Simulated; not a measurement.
# Zinc-blende CuCl

Calculation: r²SCAN+rVV10 (plane waves, PAW).

Numerical settings: plane-wave cutoff 560 eV, 12×12×12 k mesh, Fermi–Dirac smearing 0.01 eV, no spin polarisation, scalar-relativistic PAW data made under PBE.

Cell (relaxed at this level):

Space group F-43m (No. 216); a = 5.3237 Å, b = 5.3237 Å, c = 5.3237 Å, α = 90.00°, β = 90.00°, γ = 90.00°

| atom | site | symmetry | x | y | z |
|---|---|---|---|---|---|
| Cu | 4a | -43m | 0.0000 | 0.0000 | 0.0000 |
| Cl | 4d | -43m | 0.7500 | 0.7500 | 0.7500 |
(The calculation used a cell of 2 atoms; values per cell refer to that cell.)

| Item | Value |
|---|---|
| bulk modulus B0 | 61.0 GPa |
| band gap | 0.95 eV (direct) |
| pressure derivative B′ of the bulk modulus | 5.0 |

Measured, for comparison: band gap 3.39 eV (2 K, zero-point motion not removed; as tabulated in arXiv:1206.3780); bulk modulus 38.1 GPa (temperature not stated, no zero-point or thermal correction; as tabulated in Gopakumar et al. (2017), arXiv:1612.07068). Computed (rounded) less measured: band gap -2.44 eV, bulk modulus +60 %.

Computed values are for the static lattice.
